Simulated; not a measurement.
GaSe: computed property card

GaSe:
```xyz
8
Lattice="3.7110 0.0000 0.0000 -1.8555 3.2138 0.0000 0.0000 0.0000 15.7394" Properties=species:S:1:pos:R:3 pbc="T T T"
Ga     0.0000     2.1425     2.7328
Ga     1.8555     1.0713    10.6025
Ga     1.8555     1.0713    13.0066
Ga     0.0000     2.1425     5.1369
Se     0.0000     2.1425     9.4396
Se     1.8555     1.0713     1.5699
Se     1.8555     1.0713     6.2998
Se     0.0000     2.1425    14.1696
```

Space group P6_3/mmc (No. 194); conventional cell a = 3.7110 Å, b = 3.7110 Å, c = 15.7394 Å, α = 90.00°, β = 90.00°, γ = 120.00°.

Method: LDA (plane waves, PAW). The cell and atoms are relaxed at this level. Other levels are named where they apply.

**Cell and energy**

| Quantity | Value |
|---|---|
| Volume per atom | 23.46 Å³ |
| Density | 5.26 g/cm³ |
| Formation energy from the elements (no fitted shifts) | -545 meV/atom |

**Electronic structure**

| Quantity | Value |
|---|---|
| Band gap | 0.85 eV (direct) |
| Valence-band maximum | at Γ |
| Conduction-band minimum | at Γ |
| Electron effective mass | 0.087, 0.11, 0.11 mₑ (principal values) |
| Electron effective mass with spin–orbit coupling | 0.086, 0.11, 0.11 mₑ (principal values) |
| Hole effective mass | 0.075, 1.5, 1.5 mₑ (principal values) |
| Hole effective mass with spin–orbit coupling | 0.074, 1.0, 1.0 mₑ (principal values) |
| HSE06 gap on the LDA cell | 1.81 eV |
| Gap with spin–orbit coupling | 0.83 eV |

**Mechanics**

| Quantity | Value |
|---|---|
| Elastic constants (relaxed ions, GPa) | C11 = 102, C12 = 27.4, C13 = 10.7, C33 = 35.2, C44 = 9.2 |
| Mechanical stability | stable (all eigenvalues of C positive) |
| Hill bulk and shear moduli | 32.5 and 19.7 GPa |
| Young's modulus | 49.1 GPa |
| Poisson's ratio | 0.25 |
| Debye temperature from the elastic constants | 223 K |

**Dielectric response**

| Property | Value |
|---|---|
| Electronic dielectric constant ε∞ (DFPT) | 8.54 (xx = yy), 7.22 (zz) |
| Born charges (a third of the trace) | Ga +1.74, Se -1.74 e |

**Charges**

| Quantity | Value |
|---|---|
| Bader charges | Ga +0.62, Se -0.62 e |

Measured values beside these (the calculation is for a static lattice, so differences also hold thermal and zero-point effects unless the basis says static lattice):

```tsv
quantity	measured	LDA	basis and source
gap (eV)	2.02	0.85 (0.83 with spin–orbit coupling); HSE06 1.81	temperature not stated; as given in Sangtae Kim, Miso Lee, Changho Hong et al., Scientific Data (2020), doi:10.1038/s41597-020-00723-8
```

Symmetry was held in the LDA relaxation. A crystal of weakly bound layers computed without a dispersion correction: the cell and the soft elastic constants depend strongly on that. The references are the lowest solids computed at this level, not always the standard phases. Scalar-relativistic: spin–orbit coupling is off unless named, which matters more the heavier the elements.

Potentials: the later of the program's two PAW sets.
